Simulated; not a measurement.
Chalcopyrite AgAlS2, treated with PBE (plane waves, PAW).

Settings: plane-wave cutoff 520 eV, 8×8×8 k mesh, Fermi–Dirac smearing 0.01 eV, no spin polarisation, scalar-relativistic PAW data made under PBE.

Shape and atoms are relaxed at each volume.

The direct gap at Γ against volume; x = 100 ln(V/21.658 Å³). One gap is withheld.

```tsv
V (Å³/atom)	x	gap (eV)
20.792	-4.08	1.996
21.225	-2.02	1.930
21.658	0.00	1.867
22.091	1.98	1.807
22.525	3.93	?
```

Fit a straight line to the rows shown, give the volume deformation potential and predict the withheld gap.

Means of the 4 rows: x̄ = -1.030, ȳ = 1.9000 eV. Σ(x − x̄)(y − ȳ) = -0.6364 and Σ(x − x̄)² = 20.404, so the slope is -0.0312 eV per unit of x, and dE_g/d ln V = -3.1 eV. At x = 3.93: 1.9000 + (-0.0312) × (3.93 − (-1.030)) = 1.745 eV. The run gives 1.752 eV, 0.007 eV above the line, as the curve bends the same way over all rows.

Measured, for comparison: band gap 3.6 eV (temperature not stated, not corrected to a static lattice, direct or pseudo-direct at Γ; as tabulated in Ghosh et al. (2024), arXiv:2401.16805).

Spin–orbit coupling is not included.

Note: the bulk modulus comes from volumes at which shape and atoms were relaxed.

The program is a first-principles code.
